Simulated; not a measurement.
## B6P: competing structures

Method: DFT PBE, scalar-relativistic, plane waves, PAW. All cells share a 420 eV cutoff and Γ-centred k meshes spaced at most 0.3 Å⁻¹ (0.19 for metals, 2π included).

These are static lattice energies at zero pressure. The comparison covers the computed candidates alone. For metals, differences of a few meV/atom aren't resolved. No run is spin-polarised.

```tsv
#	started from	space group	atoms	V (Å³/atom)	ΔE (meV/atom)	gap on mesh (eV)
1	database cell	R-3m (No. 166)	14	8.8	0	2.49
2	a random cell	R3m (No. 160)	7	8.5	853	0.00
3	sites of a reported CaB6 cell	Pm-3m (No. 221)	7	10.2	993	0.00
4	a random cell	Pm (No. 6)	7	10.7	1074	0.00
```

The lowest structure: Space group R-3m (No. 166), trigonal, a = 5.994 Å, c = 11.854 Å. B on Wyckoff site h (6 atoms of the primitive cell) is coordinated by 5 B at 1.75–1.81 Å and 1 P at 1.92 Å; around B on Wyckoff site h (6 atoms of the primitive cell) lie 6 B at 1.74–1.88 Å; P is coordinated by 3 B at 1.92 Å and 1 P at 2.25 Å. Its energy against the elements is -0.296 eV/atom. Formation energies are uncorrected and refer to the lowest elemental structures computed at the same level.

```
B P
1.0
     2.99679    1.73020    3.95132
    -2.99679    1.73020    3.95132
     0.00000   -3.46039    3.95132
B P
12 2
Cartesian
  -1.6003 0.9239 4.2883
  0.0000 -1.8479 4.2883
  1.6003 0.9239 4.2883
  -1.6003 -0.9239 7.5657
  1.6003 -0.9239 7.5657
  0.0000 1.8479 7.5657
  -0.9396 0.5425 1.3916
  0.0000 -1.0849 1.3916
  0.9396 0.5425 1.3916
  -0.9396 -0.5425 10.4624
  0.9396 -0.5425 10.4624
  0.0000 1.0849 10.4624
  0.0000 0.0000 4.8009
  0.0000 0.0000 7.0531
```

The second: Space group R3m (No. 160), trigonal, a = 4.995 Å, c = 8.255 Å. Around B on Wyckoff site b (3 atoms of the primitive cell) lie 5 B at 1.78–1.86 Å and 1 P at 1.92 Å; B on Wyckoff site b (3 atoms of the primitive cell) is coordinated by 5 B at 1.79–1.86 Å; P is coordinated by 3 B at 1.92 Å.

Time and hardware: 8 of the runs behind this (inputs of 4 to 14 atoms) took 0.82 s to 5.9 min of wall time each (median 39 s), on 1 to 8 threads of Arm Neoverse V1 (where recorded). Launch command of the longest: `dft run input.yaml --threads 1 --pin off --max-ram 2560MiB --backend cpu --events-out ev --progress --plain --runs-dir out`. Some hosts were shared, so the times are rough. The program was a development build.
